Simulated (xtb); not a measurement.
xtb input (GFN2-xTB):

```bash
xtb mol.xyz --gfn 2 --sp --chrg -1 --uhf 0
```
mol.xyz:
```
4

C      0.00050689    -0.00132078     0.55496514
F     -0.01645668     1.26857246    -0.12029224
F      1.10642385    -0.61968926    -0.12581178
F     -1.09030510    -0.64800268    -0.12387274
```

Output:

```
-----------------------------------------------------------
     |                   =====================                   |
     |                           x T B                           |
     |                   =====================                   |
     |                         S. Grimme                         |
     |          Mulliken Center for Theoretical Chemistry        |
     |                    University of Bonn                     |
      -----------------------------------------------------------

   xtb is free software: you can redistribute it and/or modify it under
   the terms of the GNU Lesser General Public License as published by
   the Free Software Foundation, either version 3 of the License, or
   (at your option) any later version.

   xtb is distributed in the hope that it will be useful,
   but WITHOUT ANY WARRANTY; without even the implied warranty of
   MERCHANTABILITY or FITNESS FOR A PARTICULAR PURPOSE.  See the
   GNU Lesser General Public License for more details.

   Cite this work as:
   * C. Bannwarth, E. Caldeweyher, S. Ehlert, A. Hansen, P. Pracht,
     J. Seibert, S. Spicher, S. Grimme, WIREs Comput. Mol. Sci., 2020, 11,
     e01493. DOI: 10.1002/wcms.1493

   for GFN2-xTB:
   * C. Bannwarth, S. Ehlert and S. Grimme., J. Chem. Theory Comput., 2019,
     15, 1652-1671. DOI: 10.1021/acs.jctc.8b01176
   for GFN1-xTB:
   * S. Grimme, C. Bannwarth, P. Shushkov, J. Chem. Theory Comput., 2017,
     13, 1989-2009. DOI: 10.1021/acs.jctc.7b00118
   for GFN0-xTB:
   * P. Pracht, E. Caldeweyher, S. Ehlert, S. Grimme, ChemRxiv, 2019, preprint.
     DOI: 10.26434/chemrxiv.8326202.v1
   for GFN-FF:
   * S. Spicher and S. Grimme, Angew. Chem. Int. Ed., 2020, 59, 15665-15673.
     DOI: 10.1002/anie.202004239

   for ALPB and GBSA implicit solvation:
   * S. Ehlert, M. Stahn, S. Spicher, S. Grimme, J. Chem. Theory Comput.,
     2021, 17, 4250-4261. DOI: 10.1021/acs.jctc.1c00471

   for ddCOSMO and CPCM-X implicit solvation:
   * M. Stahn, S. Ehlert, S. Grimme, J. Phys. Chem. A,
     2023, XX, XXXX-XXXX. DOI: 10.1021/acs.jpca.3c04382

   for DFT-D4:
   * E. Caldeweyher, C. Bannwarth and S. Grimme, J. Chem. Phys., 2017,
     147, 034112. DOI: 10.1063/1.4993215
   * E. Caldeweyher, S. Ehlert, A. Hansen, H. Neugebauer, S. Spicher,
     C. Bannwarth and S. Grimme, J. Chem. Phys., 2019, 150, 154122.
     DOI: 10.1063/1.5090222
   * E. Caldeweyher, J.-M. Mewes, S. Ehlert and S. Grimme, Phys. Chem. Chem. Phys.
     2020, 22, 8499-8512. DOI: 10.1039/D0CP00502A

   for sTDA-xTB:
   * S. Grimme and C. Bannwarth, J. Chem. Phys., 2016, 145, 054103.
     DOI: 10.1063/1.4959605

   in the mass-spec context:
   * V. Asgeirsson, C. Bauer and S. Grimme, Chem. Sci., 2017, 8, 4879.
     DOI: 10.1039/c7sc00601b
   * J. Koopman and S. Grimme, ACS Omega 2019, 4, 12, 15120-15133.
     DOI: 10.1021/acsomega.9b02011

   for metadynamics refer to:
   * S. Grimme, J. Chem. Theory Comput., 2019, 155, 2847-2862
     DOI: 10.1021/acs.jctc.9b00143

   for SPH calculations refer to:
   * S. Spicher and S. Grimme, J. Chem. Theory Comput., 2021, 17, 1701-1714
     DOI: 10.1021/acs.jctc.0c01306

   for ONIOM refer to:
   * C. Plett, A. Katbashev, S. Ehlert, S. Grimme, M. Bursch,
     Phys. Chem. Chem. Phys., 2023, 25, 17860-17868. DOI: 10.1039/D3CP02178E

   for DIPRO refer to:
   * J. Kohn, N. Gildemeister, S. Grimme, D. Fazzi, A. Hansen,
     J. Chem. Phys., 2023, just accepted.

   for PTB refer to:
   * S. Grimme, M. Mueller, A. Hansen, J. Chem. Phys., 2023, 158, 124111.
     DOI: 10.1063/5.0137838

   with help from (in alphabetical order)
   P. Atkinson, C. Bannwarth, F. Bohle, G. Brandenburg, E. Caldeweyher
   M. Checinski, S. Dohm, S. Ehlert, S. Ehrlich, I. Gerasimov, C. Hölzer
   A. Katbashev, J. Kohn, J. Koopman, C. Lavigne, S. Lehtola, F. März, M. Müller,
   F. Musil, H. Neugebauer, J. Pisarek, C. Plett, P. Pracht, F. Pultar,
   J. Seibert, P. Shushkov, S. Spicher, M. Stahn, M. Steiner, T. Strunk,
   J. Stückrath, T. Rose, and J. Unsleber

   ID    Z sym.   atoms
    1    6 C      1
    2    9 F      2-4

           -------------------------------------------------
          |                Calculation Setup                |
           -------------------------------------------------

           -------------------------------------------------
          |                 G F N 2 - x T B                 |
           -------------------------------------------------

        Reference                      10.1021/acs.jctc.8b01176
      * Hamiltonian:
        H0-scaling (s, p, d)           1.850000    2.230000    2.230000
        zeta-weighting                 0.500000
      * Dispersion:
        s8                             2.700000
        a1                             0.520000
        a2                             5.000000
        s9                             5.000000
      * Repulsion:
        kExp                           1.500000    1.000000
        rExp                           1.000000
      * Coulomb:
        alpha                          2.000000
        third order                    shell-resolved
        anisotropic                    true
        a3                             3.000000
        a5                             4.000000
        cn-shift                       1.200000
        cn-exp                         4.000000
        max-rad                        5.000000

          ...................................................
          :                      SETUP                      :
          :.................................................:
          :  # basis functions                  16          :
          :  # atomic orbitals                  16          :
          :  # shells                            8          :
          :  # electrons                        26          :
          :  max. iterations                   250          :
          :  Hamiltonian                  GFN2-xTB          :
          :  restarted?                      false          :
          :  GBSA solvation                  false          :
          :  PC potential                    false          :
          :  electronic temp.          300.0000000     K    :
          :  accuracy                    1.0000000          :
          :  -> integral cutoff          0.2500000E+02      :
          :  -> integral neglect         0.1000000E-07      :
          :  -> SCF convergence          0.1000000E-05 Eh   :
          :  -> wf. convergence          0.1000000E-03 e    :
          :  Broyden damping             0.4000000          :
          :  net charge                         -1          :
          :  unpaired electrons                  0          :
          ...................................................

 iter      E             dE          RMSdq      gap      omega  full diag
   1    -16.5172713 -0.165173E+02  0.729E+00    9.62       0.0  T
   2    -16.5315100 -0.142387E-01  0.368E+00    9.57       1.0  T
   3    -16.5318944 -0.384373E-03  0.109E+00    9.61       1.0  T
   4    -16.5319978 -0.103421E-03  0.179E-01    9.64       1.0  T
   5    -16.5319797  0.181439E-04  0.855E-02    9.66       1.0  T
   6    -16.5320038 -0.241173E-04  0.250E-02    9.65       2.0  T
   7    -16.5320056 -0.182730E-05  0.116E-02    9.65       4.3  T
   8    -16.5320061 -0.473329E-06  0.144E-04    9.65     346.8  T
   9    -16.5320061 -0.695657E-10  0.604E-05    9.65     827.2  T

   *** convergence criteria satisfied after 9 iterations ***

         #    Occupation            Energy/Eh            Energy/eV
      -------------------------------------------------------------
         1        2.0000           -0.5645587             -15.3624
       ...           ...                  ...                  ...
         7        2.0000           -0.2777923              -7.5591
         8        2.0000           -0.2486564              -6.7663
         9        2.0000           -0.2486564              -6.7663
        10        2.0000           -0.2362340              -6.4283
        11        2.0000           -0.2334464              -6.3524
        12        2.0000           -0.2334464              -6.3524
        13        2.0000           -0.1378565              -3.7513 (HOMO)
        14                          0.2168117               5.8997 (LUMO)
        15                          0.2168117               5.8997
        16                          0.2989426               8.1346
      -------------------------------------------------------------
                  HL-Gap            0.3546682 Eh            9.6510 eV
             Fermi-level            0.0394776 Eh            1.0742 eV

 SCC (total)                   0 d,  0 h,  0 min,  0.003 sec
 SCC setup                      ...        0 min,  0.000 sec (  3.865%)
 Dispersion                     ...        0 min,  0.000 sec (  1.048%)
 classical contributions        ...        0 min,  0.000 sec (  0.983%)
 integral evaluation            ...        0 min,  0.000 sec ( 15.149%)
 iterations                     ...        0 min,  0.001 sec ( 50.060%)
 molecular gradient             ...        0 min,  0.001 sec ( 24.747%)
 printout                       ...        0 min,  0.000 sec (  3.671%)

         :::::::::::::::::::::::::::::::::::::::::::::::::::::
         ::                     SUMMARY                     ::
         :::::::::::::::::::::::::::::::::::::::::::::::::::::
         :: total energy             -16.518422337292 Eh    ::
         :: gradient norm              0.014917037804 Eh/a0 ::
         :: HOMO-LUMO gap              9.651011805739 eV    ::
         ::.................................................::
         :: SCC energy               -16.532006081450 Eh    ::
         :: -> isotropic ES            0.180645130966 Eh    ::
         :: -> anisotropic ES         -0.011221391887 Eh    ::
         :: -> anisotropic XC         -0.010778682110 Eh    ::
         :: -> dispersion             -0.001203093874 Eh    ::
         :: repulsion energy           0.013583744158 Eh    ::
         :: add. restraining           0.000000000000 Eh    ::
         :: total charge              -1.000000000000 e     ::
         :::::::::::::::::::::::::::::::::::::::::::::::::::::

           -------------------------------------------------
          |                Property Printout                |
           -------------------------------------------------

    * Orbital Energies and Occupations

         #    Occupation            Energy/Eh            Energy/eV
      -------------------------------------------------------------
         1        2.0000           -0.5645587             -15.3624
         2        2.0000           -0.5504521             -14.9786
         3        2.0000           -0.5504521             -14.9786
         4        2.0000           -0.3460104              -9.4154
         5        2.0000           -0.3001371              -8.1671
         6        2.0000           -0.3001371              -8.1671
         7        2.0000           -0.2777923              -7.5591
         8        2.0000           -0.2486564              -6.7663
         9        2.0000           -0.2486564              -6.7663
        10        2.0000           -0.2362340              -6.4283
        11        2.0000           -0.2334464              -6.3524
        12        2.0000           -0.2334464              -6.3524
        13        2.0000           -0.1378565              -3.7513 (HOMO)
        14                          0.2168117               5.8997 (LUMO)
        15                          0.2168117               5.8997
        16                          0.2989426               8.1346
      -------------------------------------------------------------
                  HL-Gap            0.3546682 Eh            9.6510 eV
             Fermi-level            0.0394776 Eh            1.0742 eV
Note: The following floating-point exceptions are signalling: IEEE_DENORMAL
normal termination of xtb

     #   Z          covCN         q      C6AA      α(0)
     1   6 C        2.335     0.089    27.181     8.475
     2   9 F        0.781    -0.363    13.065     4.270
     3   9 F        0.781    -0.363    13.065     4.270
     4   9 F        0.781    -0.363    13.065     4.270

 Mol. C6AA /au·bohr⁶  :        253.463854
 Mol. C8AA /au·bohr⁸  :       5216.235074
 Mol. α(0) /au        :         21.283829

Wiberg/Mayer (AO) data.
largest (>0.10) Wiberg bond orders for each atom

 ---------------------------------------------------------------------------
     #   Z sym  total        # sym  WBO       # sym  WBO       # sym  WBO
 ---------------------------------------------------------------------------
     1   6 C    2.596 --     3 F    0.865     2 F    0.865     4 F    0.865
     2   9 F    0.929 --     1 C    0.865
     3   9 F    0.929 --     1 C    0.865
     4   9 F    0.929 --     1 C    0.865
 ---------------------------------------------------------------------------

Topologies differ in total number of bonds
Writing topology from bond orders to xtbtopo.mol

molecular dipole:
                 x           y           z       tot (Debye)
 q only:        0.000      -0.001       0.348
   full:       -0.000       0.000      -0.035       0.090
molecular quadrupole (traceless):
                xx          xy          yy          xz          yz          zz
 q only:       -1.584      -0.000      -1.584       0.004      -0.011       3.168
  q+dip:       -1.484      -0.000      -1.484       0.004      -0.011       2.969
   full:       -1.183      -0.000      -1.183       0.003      -0.008       2.365

           -------------------------------------------------
          | TOTAL ENERGY              -16.518422337292 Eh   |
          | GRADIENT NORM               0.014917037804 Eh/α |
          | HOMO-LUMO GAP               9.651011805739 eV   |
           -------------------------------------------------

------------------------------------------------------------------------
------------------------------------------------------------------------
 total:
 SCF:
```
